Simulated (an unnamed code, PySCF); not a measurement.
## How well does each level of theory give the lattice parameter a of zinc-blende InSb?

Reference value: 6.468 Å (measured, static lattice: zero-point anharmonic expansion removed; as tabulated in Mejia-Rodriguez and Trickey (2018), arXiv:1807.09216).

What do PBE, PBEsol-D3(BJ), PBE0, Hartree–Fock, MP2 give, and how far is each from the reference?


```json
[
 {"level (code)": "PBE (unnamed code)", "value (Å)": "6.635", "error (%)": "+2.58"},
 {"level (code)": "PBEsol-D3(BJ) (unnamed code)", "value (Å)": "6.443", "error (%)": "-0.39"},
 {"level (code)": "PBE0 (unnamed code)", "value (Å)": "6.538", "error (%)": "+1.08"},
 {"level (code)": "Hartree–Fock (unnamed code)", "value (Å)": "6.625", "error (%)": "+2.43"},
 {"level (code)": "MP2 (PySCF)", "value (Å)": "6.567 ± 0.02", "error (%)": "+1.53"}
]
```

Closest of the ranked levels: PBEsol-D3(BJ) (-0.39 %). Among them PBE (+2.58 %) misses by most. Within 2 %: PBEsol-D3(BJ), PBE0, MP2.

A ± on a computed value is a rough bar: the spread of its extrapolation, a floor set from checks against published values, or a statistical error. The MP2 run leaves the In 4d shell out of the correlation and uses pseudopotentials; its bar doesn't cover either, so its miss isn't that of MP2 alone. Cutoffs and k meshes differ between the levels. The unnamed code's density-functional and Hartree–Fock values are scalar-relativistic unless marked +SOC, with PAW data made under PBE.

Differences are worked out from the printed values.

The unnamed code is a quantum-chemistry and plane-wave program.
